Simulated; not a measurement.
In DFT-r²SCAN with PAW potentials, RbCl in the rock salt structure (Fm-3m) relaxes to a = 6.614 Å. Rb has 6 nearest neighbours from 3.31 Å (octahedral); Cl has 6 nearest neighbours from 3.31 Å (octahedral). Against the elements it lies at -2170 meV/atom, with no fitted shifts.

It is gapped at this level: 5.55 eV (direct). The valence maximum lies at Γ and the conduction minimum at Γ. HSE06 on the same cell gives 6.25 eV. Gap from r²SCAN with spin–orbit coupling: 5.51 eV. The electron mass is 0.43 mₑ (isotropic).

An equation-of-state fit gives a bulk modulus of 16.7 GPa. The relaxed-ion elastic constants in GPa are C11 = 40.2, C12 = 5.0, C44 = 4.8. The elastic constants imply a Debye temperature near 174 K. Perturbation theory gives ε∞ = 2.24. Letting the ions move raises it to ε0 = 4.83. Born charges are Rb +1.15, Cl -1.15 e. The phonon dispersion is stable (no imaginary branch). Without the LO–TO term the highest mode at Γ lies at 117 cm^-1. Bader charges are Rb +0.86, Cl -0.86 e.

Measured, for comparison: gap (eV) 8.50 [temperature not stated; as given in arXiv:cond-mat/9809176] against 5.55 (5.51 with spin–orbit coupling); HSE06 6.25; a (Å) 6.532 [0 K or low temperature; as given in Klaus Doll, Hermann Stoll, Physical review. B, Condensed matter (1998), arXiv:cond-mat/9801031] against 6.614; B₀ (GPa) 18.7 [0 K or low temperature; 4 K; as given in Klaus Doll, Hermann Stoll, Physical review. B, Condensed matter (1998), arXiv:cond-mat/9801031] against 16.7. The calculation is for a static lattice.

The cell was relaxed with r²SCAN under the symmetry of its start. The references are the lowest solids computed at this level, not always the standard phases (solids in place of the gases). Scalar-relativistic: spin–orbit coupling is off unless named, which matters more the heavier the elements.

Potentials: the later of the program's two PAW sets.
